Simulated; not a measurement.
With LDA (plane waves, PAW), ZnSnAs2 in the chalcopyrite structure (I-42d) relaxes to a = 5.780 Å, c = 11.621 Å. Sn has 4 nearest neighbours from 2.60 Å (tetrahedral); As has 4 nearest neighbours from 2.42 Å (tetrahedral); Zn has 4 nearest neighbours from 2.42 Å (tetrahedral). Its formation energy from the elements is -0.14 eV/atom, with no fitted shifts.

Electronic character: no gap, with almost no states at the Fermi level (zero-gap or semimetallic).

An equation-of-state fit gives a bulk modulus of 66.0 GPa.

Measured, for comparison: gap (eV) 0.75 [direct or pseudo-direct at Γ; temperature not stated; as given in Arghya Ghosh, Subrata Jana, Dimple Rani et al., Physical review. B. (2024), arXiv:2401.16805] against 0.00 (no spin–orbit coupling). The calculation is for a static lattice.

The workflow started from an entry of the Crystallography Open Database (COD). Its standing as an ambient phase is unchecked. The LDA relaxation kept the symmetry of its start; its stability against distortions is not shown here. The references are the lowest solids computed at this level, not always the standard phases. Scalar-relativistic: spin–orbit coupling is off unless named, which matters more the heavier the elements.

Potentials: the later of the program's two PAW sets.
